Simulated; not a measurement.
System: wurtzite BeO. Method: r²SCAN (plane waves, PAW).

Numerical settings: plane-wave cutoff 560 eV, 18×18×8 k mesh (along the axes of the cell as run), Fermi–Dirac smearing 0.01 eV, scalar-relativistic PAW data made under PBE.

Shape and atoms are relaxed at each volume.

The direct gap at Γ against volume; x = 100 ln(V/6.848 Å³). One gap is withheld.

```tsv
V (Å³/atom)	x	gap (eV)
6.574	-4.08	9.011
6.711	-2.02	8.776
6.848	0.00	8.551
6.985	1.98	8.336
7.122	3.92	?
```

**Question.** Fit a straight line to the rows shown, give the volume deformation potential and predict the withheld gap.

**Answer.** Means of the 4 rows: x̄ = -1.030, ȳ = 8.6685 eV. Σ(x − x̄)(y − ȳ) = -2.2729 and Σ(x − x̄)² = 20.404, so the slope is -0.1114 eV per unit of x, and dE_g/d ln V = -11.1 eV. At x = 3.92: 8.6685 + (-0.1114) × (3.92 − (-1.030)) = 8.117 eV. The run gives 8.125 eV, 0.008 eV above the line.

Measured, for comparison: band gap 11.29 eV (zero-point renormalisation of 699 meV (computed, non-adiabatic AHC, without the lattice-expansion part) added back here; inputs from Miglio et al. (2020), arXiv:2011.12765). Computed (rounded) less measured: band gap -2.74 eV.

Note: the bulk modulus comes from volumes at which shape and atoms were relaxed.

The program is a first-principles code.
